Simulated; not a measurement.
# BSiH (singlet): correlated methods under varied settings at a displaced geometry (v2)

Aim: run BSiH (singlet) at one geometry under a spread of methods and options, and see what each costs and gives.

The runs use an electronic-structure code, Gaussian basis; the settings change from run to run.

14 further runs of the same task are left out: 5 that didn't finish, 9 set aside as unsound or not needed.

## (1) The system

The geometry is a PBE0/def2-TZVP stationary point (not a proven minimum) with its atoms shifted at random (size 0.100 Å).

3 atoms, charge 0, spin multiplicity 1.

Atoms are counted from 1 here; the program's logs count them from 0.

Bond lengths: Si1–B2 1.891 Å, B2–H3 1.197 Å. Angles: Si1–B2–H3 171.1°.

## (2) MP2 on RHF/aug-cc-pVDZ

Input file in.yaml:

```yaml
crystal:
  periodic: [false, false, false]
  atoms:
    - {symbol: Si, position_ang: [0.084376, 0.005225, 1.653752]}
    - {symbol: B, position_ang: [-0.080498, 0.013599, -0.229803]}
    - {symbol: H, position_ang: [-0.003878, -0.018825, -1.423949]}
basis:
  gaussian: {orbitals: aug-cc-pVDZ}
magnetization: {spin_polarized: false}
correlation: {method: mp2, electrons: valence}
accuracy: high
```

On the command line:

```bash
dft run in.yaml --threads 1 --pin off --events-out ev --progress --plain --max-ram 2393MiB
```

What it wrote:

```text
Functional definition: HF
  name "HF"
  cite "Fock, Z. Phys. 61, 126 (1930) doi:10.1007/BF01340294"
  parent pbe
  exchange = exact_x
  correlation = 0
1025 factors; integrals over basis functions are off by at most 3.1e-9 eV
mean field evaluation 1: about -8544.8816 eV, gradient 1.0e1 eV
mean field evaluation 2: about -8544.8829 eV, gradient 1.0e1 eV
mean field evaluation 4: about -8545.5737 eV, gradient 1.5e0 eV
mean field evaluation 8: about -8545.5896 eV, gradient 3.7e-3 eV
mean field evaluation 16: about -8545.5843 eV, gradient 1.1e0 eV
mean field evaluation 32: about -8545.5888 eV, gradient 9.0e-9 eV
mean field evaluation 64: about -8545.5895 eV, gradient 1.1e-2 eV
mean field evaluation 96: about -8545.5888 eV, gradient 3.6e-2 eV
mean field -8545.58956858 eV, -314.0446242365 hartree, gradient 1.9e-8 eV, S^2 0.000000; 7 other end points of the search recorded, 0 dependent functions left out; unrestricted orbitals would lower it
6 core orbitals not correlated: weight in the atoms' cores, before any rotation towards them, 1.000 or more for the frozen orbitals, at most 0.000 for the correlated occupied ones
reference -8545.58956858 eV, -314.0446242365 hartree; 4, 4 occupied and 49, 49 virtual orbitals, 1025 factors
second order -3.98602777 eV of doubles, -0.00000000 eV of singles
Total energy: -8549.57559635 eV, -314.1911080553 hartree
```

Wall time 8 s (1 thread of Intel Xeon at 2.50GHz, shared host).

## (3) MRCISD+Q(relaxed)(2,4)/6-31G

Input file in.yaml:

```yaml
crystal:
  periodic: [false, false, false]
  atoms:
    - {symbol: Si, position_ang: [0.084376, 0.005225, 1.653752]}
    - {symbol: B, position_ang: [-0.080498, 0.013599, -0.229803]}
    - {symbol: H, position_ang: [-0.003878, -0.018825, -1.423949]}
basis:
  gaussian: {orbitals: 6-31G}
correlation: {method: fic_mrcisd_q_relaxed, electrons: outside_noble_gas, active_space: {window: {electrons: 2, orbitals: 4}, states: [{multiplicity: 1, weights: [0.5, 1]}], root: 0}}
```

The command is unchanged.

What it wrote, cut to the lines that bear on the results:

```text
Functional definition: HF
  name "HF"
  cite "Fock, Z. Phys. 61, 126 (1930) doi:10.1007/BF01340294"
  parent pbe
[...]
492 factors; integrals over basis functions are off by at most 8.6e-8 eV
[...]
mean field -8544.26315058 eV, -313.9958792743 hartree, gradient 1.9e-6 eV, S^2 0.000000; 6 other end points of the search recorded, 0 dependent functions left out; unrestricted orbitals would lower it
reference -8544.26315058 eV, -313.9958792743 hartree; 10, 10 occupied and 14, 14 virtual orbitals, 492 factors
state -8545.18171005 eV, -314.0296357120 hartree
state -8545.18169198 eV, -314.0296350480 hartree
contracted CI cycle   1: correlation 0.00000000 eV, 0.0000000000 hartree, residual 9.41e0 eV
contracted CI cycle   2: correlation -2.09084859 eV, -0.0768372686 hartree, residual 1.94e0 eV
contracted CI cycle   3: correlation -2.19664035 eV, -0.0807250439 hartree, residual 8.55e-1 eV
[...]
contracted CI cycle   6: correlation -2.22471227 eV, -0.0817566681 hartree, residual 6.30e-2 eV
contracted CI cycle   7: correlation -2.22485937 eV, -0.0817620738 hartree, residual 2.70e-2 eV
contracted CI cycle   8: correlation -2.22488568 eV, -0.0817630408 hartree, residual 1.16e-2 eV
contracted CI cycle   9: correlation -2.22489004 eV, -0.0817632008 hartree, residual 4.30e-3 eV
contracted CI cycle  10: correlation -2.22489063 eV, -0.0817632227 hartree, residual 1.76e-3 eV
contracted CI cycle  11: correlation -2.22489074 eV, -0.0817632268 hartree, residual 8.04e-4 eV
state -8545.18171005 eV, -314.0296357120 hartree; corrected -8547.56136461 eV, -314.1170864043 hartree
state -8545.18169198 eV, -314.0296350480 hartree; corrected -8547.56134654 eV, -314.1170857403 hartree
an earlier search ended where averaged states of different weights were degenerate, so these states were given the mean of their weights and the orbitals were optimised with it
Total energy: -8547.56136461 eV, -314.1170864043 hartree
```

Wall time 3.9 s (1 thread of Intel Xeon at 2.50GHz, shared host).

From the report: 8 determinants; active occupations (of the averaged states) 0.95, 0.94, 0.05, 0.05.

## (4) MP2 on UHF/6-31G

Input file in.yaml:

```yaml
crystal:
  periodic: [false, false, false]
  atoms:
    - {symbol: Si, position_ang: [0.084376, 0.005225, 1.653752]}
    - {symbol: B, position_ang: [-0.080498, 0.013599, -0.229803]}
    - {symbol: H, position_ang: [-0.003878, -0.018825, -1.423949]}
basis:
  gaussian: {orbitals: 6-31G}
magnetization: {spin_polarized: true, initial_magnetization: 0}
hamiltonian: {pseudopotentials: {relativity: none}}
correlation: {method: mp2, electrons: outside_noble_gas}
```

Launched as before.

What it wrote, cut to the lines that bear on the results:

```text
Functional definition: HF
  name "HF"
  cite "Fock, Z. Phys. 61, 126 (1930) doi:10.1007/BF01340294"
  parent pbe
[...]
298 factors; integrals over basis functions are off by at most 2.6e-4 eV
[...]
mean field -8545.00042316 eV, -314.0229735417 hartree, gradient 6.1e-11 eV, S^2 1.002606; 25 other end points of the search recorded, 0 dependent functions left out
6 core orbitals not correlated: weight in the atoms' cores, before any rotation towards them, 1.000 or more for the frozen orbitals, at most 0.000 for the correlated occupied ones
reference -8545.00042316 eV, -314.0229735417 hartree; 4, 4 occupied and 14, 14 virtual orbitals, 298 factors
second order -2.11638086 eV of doubles, -0.00000000 eV of singles
Total energy: -8547.11680402 eV, -314.1007491037 hartree
```

Run time: 9 s. Hardware: 1 thread of Intel Xeon at 2.50GHz, shared host.

From the report: ⟨S²⟩ of the determinant 1.003 (pure singlet: 0.00). The determinant is far from a pure spin state, so its energy mixes those of several spin states (harmless only where they are near-degenerate, as at dissociation).

## (5) CASCI(4,4)/6-31G

Input file in.yaml:

```yaml
crystal:
  periodic: [false, false, false]
  atoms:
    - {symbol: Si, position_ang: [0.084376, 0.005225, 1.653752]}
    - {symbol: B, position_ang: [-0.080498, 0.013599, -0.229803]}
    - {symbol: H, position_ang: [-0.003878, -0.018825, -1.423949]}
basis:
  gaussian: {orbitals: 6-31G, point_charges: [{charge: 0.50, position_ang: [3.290, -0.235, 0.396]}]}
correlation: {active_space: {window: {electrons: 4, orbitals: 4}, fixed_orbitals: true}}
scf: {lower_state_search: light}
output: {forces: true}
```

Launched as before.

What it wrote, cut to the lines that bear on the results:

```text
Functional definition: HF
  name "HF"
  cite "Fock, Z. Phys. 61, 126 (1930) doi:10.1007/BF01340294"
  parent pbe
[...]
298 factors; integrals over basis functions are off by at most 2.6e-4 eV
[...]
mean field -8544.48214470 eV, -314.0039271597 hartree, gradient 9.0e-6 eV, S^2 0.000000; 5 other end points of the search recorded, 0 dependent functions left out
reference -8544.48214470 eV, -314.0039271597 hartree; 10, 10 occupied and 14, 14 virtual orbitals, 298 factors
state -8545.11396073 eV, -314.0271459704 hartree
[...]
Total energy: -8545.11396073 eV, -314.0271459704 hartree
Atom 0 at     0.084376     0.005225     1.653752 Å, force     0.115660     0.006688     1.346826 eV/Å
Atom 1 at    -0.080498     0.013599    -0.229803 Å, force     0.344431    -0.075588    -2.019890 eV/Å
Atom 2 at    -0.003878    -0.018825    -1.423949 Å, force    -0.289239     0.055390     0.617598 eV/Å
Dipole moment:    -0.170647     0.017917    -0.259433 e Å
```

Run time: 1.1 s. Hardware: 1 thread of Intel Xeon at 2.50GHz, shared host.

From the report: 36 determinants; active occupations 1.98, 1.84, 0.09, 0.08.

## (6) MRCISD+Q(2,3)/6-31G*

Input file in.yaml:

```yaml
crystal:
  periodic: [false, false, false]
  atoms:
    - {symbol: Si, position_ang: [0.084376, 0.005225, 1.653752]}
    - {symbol: B, position_ang: [-0.080498, 0.013599, -0.229803]}
    - {symbol: H, position_ang: [-0.003878, -0.018825, -1.423949]}
basis:
  gaussian: {orbitals: "6-31G*"}
hamiltonian: {pseudopotentials: {relativity: scalar}}
correlation: {method: fic_mrcisd_q, electrons: outside_noble_gas, active_space: {window: {electrons: 2, orbitals: 3}, states: [{multiplicity: 1, weights: [1, 1, 0.5, 1]}]}}
```

Launched as before.

What it wrote, cut to the lines that bear on the results:

```text
Functional definition: HF
  name "HF"
  cite "Fock, Z. Phys. 61, 126 (1930) doi:10.1007/BF01340294"
  parent pbe
[...]
583 factors; integrals over basis functions are off by at most 1.7e-7 eV
[...]
mean field -8559.93901012 eV, -314.5719564870 hartree, gradient 2.6e-6 eV, S^2 0.000000; 5 other end points of the search recorded, 0 dependent functions left out; unrestricted orbitals would lower it
reference -8559.93901012 eV, -314.5719564870 hartree; 10, 10 occupied and 26, 26 virtual orbitals, 583 factors
state -8560.62408444 eV, -314.5971325036 hartree
state -8560.30558089 eV, -314.5854277143 hartree
state -8559.78907490 eV, -314.5664464693 hartree
state -8556.31745779 eV, -314.4388668935 hartree
contracted CI cycle   1: correlation 0.00000000 eV, 0.0000000000 hartree, residual 1.38e1 eV
contracted CI cycle   2: correlation -3.61860684 eV, -0.1329813485 hartree, residual 2.40e0 eV
[...]
contracted CI cycle   8: correlation -4.72269829 eV, -0.1735559612 hartree, residual 2.10e-2 eV
contracted CI cycle   9: correlation -4.72272191 eV, -0.1735568292 hartree, residual 1.48e-2 eV
contracted CI cycle  10: correlation -4.72273094 eV, -0.1735571608 hartree, residual 7.81e-3 eV
contracted CI cycle  11: correlation -4.72273286 eV, -0.1735572313 hartree, residual 3.39e-3 eV
contracted CI cycle  12: correlation -4.72273328 eV, -0.1735572467 hartree, residual 1.67e-3 eV
contracted CI cycle  13: correlation -4.72273337 eV, -0.1735572502 hartree, residual 7.27e-4 eV
contracted CI cycle  14: correlation -4.72273339 eV, -0.1735572508 hartree, residual 3.10e-4 eV
contracted CI cycle  15: correlation -4.72273339 eV, -0.1735572509 hartree, residual 1.39e-4 eV
contracted CI cycle  16: correlation -4.72273339 eV, -0.1735572509 hartree, residual 5.40e-5 eV
state -8556.31745779 eV, -314.4388668935 hartree; corrected -8562.40313341 eV, -314.6625113476 hartree
Total energy: -8564.06560277 eV, -314.7236059696 hartree
Relativity: scalar
```

Wall time 7 s (1 thread of Intel Xeon at 2.50GHz, shared host).

From the report: 5 determinants; active occupations (of the averaged states) 0.90, 0.78, 0.31.

## (7) MP2 on UHF/6-31G*

Input file in.yaml:

```yaml
crystal:
  periodic: [false, false, false]
  atoms:
    - {symbol: Si, position_ang: [0.084376, 0.005225, 1.653752]}
    - {symbol: B, position_ang: [-0.080498, 0.013599, -0.229803]}
    - {symbol: H, position_ang: [-0.003878, -0.018825, -1.423949]}
basis:
  gaussian: {orbitals: "6-31G*", point_charges: [{charge: -0.50, position_ang: [2.855, 0.072, -0.284]}]}
magnetization: {spin_polarized: true, initial_magnetization: 0}
correlation: {method: mp2, electrons: valence}
output: {forces: true}
```

Same command.

What it wrote, cut to the lines that bear on the results:

```text
Functional definition: HF
  name "HF"
  cite "Fock, Z. Phys. 61, 126 (1930) doi:10.1007/BF01340294"
  parent pbe
[...]
338 factors; integrals over basis functions are off by at most 7.2e-4 eV
[...]
mean field -8545.94739710 eV, -314.0577741924 hartree, gradient 4.2e-8 eV, S^2 0.989758; 16 other end points of the search recorded, 0 dependent functions left out
6 core orbitals not correlated: weight in the atoms' cores, before any rotation towards them, 1.000 or more for the frozen orbitals, at most 0.000 for the correlated occupied ones
reference -8545.94739710 eV, -314.0577741924 hartree; 4, 4 occupied and 26, 26 virtual orbitals, 338 factors
second order -3.28903179 eV of doubles, -0.00000000 eV of singles
[...]
Total energy: -8549.23642890 eV, -314.1786438813 hartree
Atom 0 at     0.084376     0.005225     1.653752 Å, force    -0.101995     0.058648    -0.295513 eV/Å
Atom 1 at    -0.080498     0.013599    -0.229803 Å, force     0.467838    -0.150227    -0.056542 eV/Å
Atom 2 at    -0.003878    -0.018825    -1.423949 Å, force    -0.212441     0.097841     0.320003 eV/Å
Dipole moment:     0.125281     0.008737    -0.334102 e Å
```

It took 5.5 s on 1 thread of Intel Xeon at 2.50GHz, shared host.

From the report: ⟨S²⟩ of the determinant 0.990 (pure singlet: 0.00). The determinant is far from a pure spin state, so its energy mixes those of several spin states (harmless only where they are near-degenerate, as at dissociation).

## (8) CCSDT(Q)/6-31G

Input file in.yaml:

```yaml
crystal:
  periodic: [false, false, false]
  atoms:
    - {symbol: Si, position_ang: [0.084376, 0.005225, 1.653752]}
    - {symbol: B, position_ang: [-0.080498, 0.013599, -0.229803]}
    - {symbol: H, position_ang: [-0.003878, -0.018825, -1.423949]}
basis:
  gaussian: {orbitals: 6-31G}
magnetization: {spin_polarized: false}
hamiltonian: {xc: {name: PBE0}}
correlation: {method: ccsdt_q, electrons: outside_noble_gas, diis_vectors: 4}
output: {forces: true}
```

The command is unchanged.

What it wrote, cut to the lines that bear on the results:

```text
Functional definition: PBE0
  name "PBE0"
  cite "Adamo & Barone, J. Chem. Phys. 110, 6158 (1999) doi:10.1063/1.478522"
  cite "Perdew, Burke & Ernzerhof, Phys. Rev. Lett. 77, 3865 (1996) doi:10.1103/PhysRevLett.77.3865"
  parent pbe
[...]
492 factors; integrals over basis functions are off by at most 8.6e-8 eV
[...]
mean field -8559.96041083 eV, -314.5727429484 hartree, gradient 1.6e-9 eV, S^2 0.000000; 2 other end points of the search recorded, 0 dependent functions left out; unrestricted orbitals would lower it
6 core orbitals not correlated: weight in the atoms' cores, before any rotation towards them, 1.000 or more for the frozen orbitals, at most 0.000 for the correlated occupied ones
reference -8544.10935612 eV, -313.9902274322 hartree; 4, 4 occupied and 14, 14 virtual orbitals, 492 factors
second order -2.46971994 eV of doubles, -0.09092981 eV of singles
cycle   1  -2.93119339 eV  change   -3.8e-1 eV  update   8.1e-2
[...]
cycle  24  -3.35931694 eV  change   -3.8e-9 eV  update   1.8e-9
perturbative correction -0.04069810 eV, -0.0014956275 hartree
WARN: these amplitudes may be one of several solutions (largest doubles amplitude 0.59, level shift 0.00 eV)
[...]
Total energy: -8547.50937116 eV, -314.1151756803 hartree
Atom 0 at     0.084376     0.005225     1.653752 Å, force     0.091720     0.001720     1.510467 eV/Å
Atom 1 at    -0.080498     0.013599    -0.229803 Å, force    -0.028976    -0.014546    -1.492803 eV/Å
Atom 2 at    -0.003878    -0.018825    -1.423949 Å, force    -0.062743     0.012826    -0.017664 eV/Å
Dipole moment:    -0.013418    -0.000188    -0.216384 e Å
```

Run time: 16 s. Hardware: 1 thread of Intel Xeon at 2.50GHz, shared host.

From the report: correlation -3.4000 eV; T1 0.011; largest double amplitude 0.59. The orbitals are Kohn-Sham ones, so correlation energy and T1 don't compare with those on Hartree-Fock orbitals. The report flags that the cluster equations may have other roots.

## (9) CISD/def2-SVP

Input file in.yaml:

```yaml
crystal:
  periodic: [false, false, false]
  atoms:
    - {symbol: Si, position_ang: [0.084376, 0.005225, 1.653752]}
    - {symbol: B, position_ang: [-0.080498, 0.013599, -0.229803]}
    - {symbol: H, position_ang: [-0.003878, -0.018825, -1.423949]}
basis:
  gaussian: {orbitals: def2-SVP}
correlation: {active_space: {ras: {orbitals: [4, 0, 27], electrons: 8, max_holes: 2, max_particles: 2}, fixed_orbitals: true}}
output: {forces: true}
```

The command is unchanged.

What it wrote, cut to the lines that bear on the results:

```text
Functional definition: HF
  name "HF"
  cite "Fock, Z. Phys. 61, 126 (1930) doi:10.1007/BF01340294"
  parent pbe
[...]
363 factors; integrals over basis functions are off by at most 1.0e-3 eV
[...]
mean field -8542.33420293 eV, -313.9249917556 hartree, gradient 2.2e-10 eV, S^2 0.000000; 7 other end points of the search recorded, 0 dependent functions left out
reference -8542.33420293 eV, -313.9249917556 hartree; 10, 10 occupied and 27, 27 virtual orbitals, 363 factors
state -8546.77960852 eV, -314.0883573979 hartree
[...]
Total energy: -8546.77960852 eV, -314.0883573979 hartree
Atom 0 at     0.084376     0.005225     1.653752 Å, force    -0.076226     0.019134     0.236152 eV/Å
Atom 1 at    -0.080498     0.013599    -0.229803 Å, force     0.234365    -0.053213    -0.318768 eV/Å
Atom 2 at    -0.003878    -0.018825    -1.423949 Å, force    -0.158139     0.034079     0.082616 eV/Å
Dipole moment:     0.022320    -0.006688    -0.147852 e Å
```

Wall time 4.7 s (1 thread of Intel Xeon at 2.50GHz, shared host).

From the report: 8,893 determinants.

## (10) CASSCF(2,2)/STO-3G

Input file in.yaml:

```yaml
crystal:
  periodic: [false, false, false]
  atoms:
    - {symbol: Si, position_ang: [0.084376, 0.005225, 1.653752]}
    - {symbol: B, position_ang: [-0.080498, 0.013599, -0.229803]}
    - {symbol: H, position_ang: [-0.003878, -0.018825, -1.423949]}
basis:
  gaussian: {orbitals: STO-3G}
correlation: {active_space: {window: {electrons: 2, orbitals: 2}}}
accuracy: high
```

Launched as before.

What it wrote:

```text
Functional definition: HF
  name "HF"
  cite "Fock, Z. Phys. 61, 126 (1930) doi:10.1007/BF01340294"
  parent pbe
  exchange = exact_x
  correlation = 0
242 factors; integrals over basis functions are off by at most 2.1e-8 eV
mean field evaluation 1: about -8443.7307 eV, gradient 8.8e0 eV
mean field evaluation 2: about -8443.7324 eV, gradient 8.8e0 eV
mean field evaluation 4: about -8444.2062 eV, gradient 1.3e0 eV
mean field evaluation 8: about -8444.2238 eV, gradient 6.8e-3 eV
mean field evaluation 16: about -8444.2241 eV, gradient 1.7e-1 eV
mean field evaluation 32: about -8443.9364 eV, gradient 7.3e0 eV
mean field evaluation 64: about -8444.2285 eV, gradient 7.5e-3 eV
mean field -8444.22851555 eV, -310.3196742429 hartree, gradient 1.4e-8 eV, S^2 0.000000; 6 other end points of the search recorded, 0 dependent functions left out
reference -8444.22851555 eV, -310.3196742429 hartree; 10, 10 occupied and 5, 5 virtual orbitals, 242 factors
state -8445.58164825 eV, -310.3694009523 hartree
Total energy: -8445.58164825 eV, -310.3694009523 hartree
```

Wall time 1.7 s (1 thread of Intel Xeon at 2.50GHz, shared host).

From the report: 4 determinants; active occupations 1.79, 0.21.

## (11) All runs side by side

 † marks a result that the program doubts.

| level | correlated | functions | energy (eV) | time |
| --- | --- | --- | --- | --- |
| MP2 on RHF/aug-cc-pVDZ | valence | 59 | -8549.5756 | 8 s |
| MRCISD+Q(relaxed)(2,4)/6-31G (lowest root of an average) | outside noble gas | 24 | -8547.5614 | 3.9 s |
| MP2 on UHF/6-31G | outside noble gas | 24 | -8547.1168 | 9 s |
| CASCI(4,4)/6-31G (beside a point charge) |  | 24 | -8545.1140 | 1.1 s |
| MRCISD+Q(2,3)/6-31G* (mean of several states, relativity set) | outside noble gas | 36 | -8564.0656 | 7 s |
| MP2 on UHF/6-31G* (beside a point charge) | valence | 36 | -8549.2364 | 5.5 s |
| CCSDT(Q)/6-31G (on PBE0 orbitals) † | outside noble gas | 24 | -8547.5094 | 16 s |
| CISD/def2-SVP | outside noble gas | 37 | -8546.7796 | 4.7 s |
| CASSCF(2,2)/STO-3G |  | 15 | -8445.5816 | 1.7 s |

## (12) Summary of results

| quantity | value |
| --- | --- |
| runs | 9 |
| quickest | CASCI(4,4)/6-31G (beside a point charge), 1.1 s |
| slowest | CCSDT(Q)/6-31G (on PBE0 orbitals) †, 16 s |

In words: Total energies in different bases, with other cores or another treatment of relativity can't be set against each other. CCSDT(Q)/6-31G (on PBE0 orbitals) † took 14 times as long as CASCI(4,4)/6-31G (beside a point charge); the jobs differ in more than the method.
